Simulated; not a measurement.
With plane-wave PAW PBE, ZrS$_{2}$ in the CdI2 type structure (P-3m1) relaxes to a = 3.686 Å, c = 6.766 Å. Zr has 6 nearest neighbours from 2.57 Å (octahedral); S has 3 nearest neighbours from 2.57 Å (trigonal pyramidal). Its formation energy from the elements is -1.57 eV/atom, with no fitted shifts.

The Kohn–Sham gap is 1.14 eV (indirect). The valence maximum lies at Γ and the conduction minimum at L (3 equivalent valleys).

Measured, for comparison: gap (eV) 1.70 [fundamental, indirect; temperature not stated; as given in Miłosz Rybak, Tomasz Woźniak, Magdalena Birowska et al., Nanomaterials (2022), arXiv:2210.12074] against 1.14 (no spin–orbit coupling); a (Å) 3.662 [temperature not stated; as given in Torbjörn Björkman, The Journal of Chemical Physics (2014), arXiv:1406.2436] against 3.686; c (Å) 5.805 [temperature not stated; as given in Torbjörn Björkman, The Journal of Chemical Physics (2014), arXiv:1406.2436] against 6.766 (so far off that another phase or state, or a fault of the measured value, is possible). The calculation is for a static lattice.

The cell was relaxed with PBE under the symmetry of its start. No spin polarisation was allowed. The volume lies over 15 % above that of the usual cell of this phase: another minimum, or an error of the functional. A crystal of weakly bound layers computed without a dispersion correction: the cell and the soft elastic constants depend strongly on that. The references are the lowest solids computed at this level, not always the standard phases. Spin–orbit coupling is left out wherever it is not named.

Potentials: the earlier of the program's two PAW sets.
